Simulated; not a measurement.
**ZnSnAs2, first-principles data**

ZnSnAs₂:
```yaml
crystal:
  lattice:
    - [-2.88997, 2.88997, 5.81026]
    - [2.88997, -2.88997, 5.81026]
    - [2.88997, 2.88997, -5.81026]
  atoms:
    - { symbol: Sn, position: [0.50000, 0.50000, 0.00000] }
    - { symbol: Sn, position: [0.25000, 0.75000, 0.50000] }
    - { symbol: As, position: [0.37500, 0.34786, 0.47286] }
    - { symbol: As, position: [0.65214, 0.12500, 0.02714] }
    - { symbol: As, position: [0.87500, 0.90214, 0.52714] }
    - { symbol: As, position: [0.09786, 0.62500, 0.97286] }
    - { symbol: Zn, position: [0.00000, 0.00000, 0.00000] }
    - { symbol: Zn, position: [0.75000, 0.25000, 0.50000] }
```

Space group I-42d (No. 122), chalcopyrite; conventional cell a = b = 5.7799 Å, c = 11.6205 Å, α = β = γ = 90.00°.

Method: DFT-LDA with PAW potentials. Structure relaxed to zero pressure with the same functional. Other levels are named where they apply.

Cell and energy:

| Property | Result |
|---|---|
| Volume per atom | 24.26 Å³ |
| Density | 5.71 g/cm³ |
| Formation energy from the elements (no fitted shifts) | -0.14 eV/atom |

Electronic structure:

| Quantity | Result |
|---|---|
| Electronic character | no gap, with almost no states at the Fermi level (zero-gap or semimetallic) |
| Density of states at the Fermi level | 0.00 states/eV per atom (mean over ±0.08 eV) |

Mechanics:

| Property | Result |
|---|---|
| Bulk modulus (Birch–Murnaghan fit) | 66.0 GPa |
| Pressure derivative B′ | 4.7 |

Measured values beside these (the calculation is for a static lattice, so differences also hold thermal and zero-point effects unless the basis says static lattice):

```tsv
quantity	measured	LDA	basis and source
gap (eV)	0.75	0.00 (no spin–orbit coupling)	direct or pseudo-direct at Γ; temperature not stated; as given in Arghya Ghosh, Subrata Jana, Dimple Rani et al., Physical review. B. (2024), arXiv:2401.16805
```

The workflow started from an entry of the Crystallography Open Database (COD). Its standing as an ambient phase is unchecked. The cell was relaxed with LDA under the symmetry of its start; its stability against distortions is not shown here. The references are the lowest solids computed at this level, not always the standard phases. Scalar-relativistic: spin–orbit coupling is off unless named, which matters more the heavier the elements.

Potentials: the later of the program's two PAW sets.
